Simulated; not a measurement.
Results of r²SCAN (PAW) for fcc Pd.

Numerical settings: plane-wave cutoff 500 eV, 32×32×32 k mesh, Fermi–Dirac smearing 0.1 eV, spin-polarised with parallel moments, scalar-relativistic PAW data made under PBE.

Computed at the level's own relaxed cell.

Task: What does this level give for the equilibrium volume per atom and lattice parameter a?

Result: 
equilibrium volume per atom: 14.98 Å³/atom
lattice parameter a: 3.913 Å

The run finds no gap.

Measured, for comparison: equilibrium volume per atom 14.56 Å³/atom, lattice constant a 3.876 Å (static lattice: zero-point anharmonic expansion removed; as tabulated in Mejia-Rodriguez and Trickey (2018), arXiv:1807.09216). Computed less measured: equilibrium volume per atom +2.9 %, lattice constant a +1.0 %.

Note: the magnetic order was assumed, not searched for or taken from measurement. The run ends ferromagnetic, with 0.34 μB per atom, whereas real Pd is paramagnetic.

Computed values are for the static lattice.
